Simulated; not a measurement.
In plane-wave PAW r²SCAN, ReB2 in the hexagonal phase (P6_3/mmc; Re on 2c, B on 4f) relaxes to a = 2.902 Å, c = 7.462 Å. Against the elements it lies at -44 kJ/mol of atoms, with no fitted shifts.

Electronic character: metallic (no gap).

Measured, for comparison: ΔH_f (eV/atom) -0.22 [room temperature; 298 K; as given in Amanda Wang, Ryan Kingsbury, Matthew McDermott et al., Scientific Reports (2021), doi:10.1038/s41598-021-94550-5] against -0.46. The calculation is for a static lattice.

The workflow started from a Materials Project entry (that database holds measured and hypothetical structures alike); the Crystallography Open Database files this formula in space group No. 194, but the cells were not matched. Whether it is the stable phase at ambient conditions was not checked. The r²SCAN relaxation kept the symmetry of its start; its stability against distortions is not shown here. The run is not spin-polarised. The references are the lowest solids computed at this level, not always the standard phases. Spin–orbit coupling is left out wherever it is not named.

Potentials: the later of the program's two PAW sets.
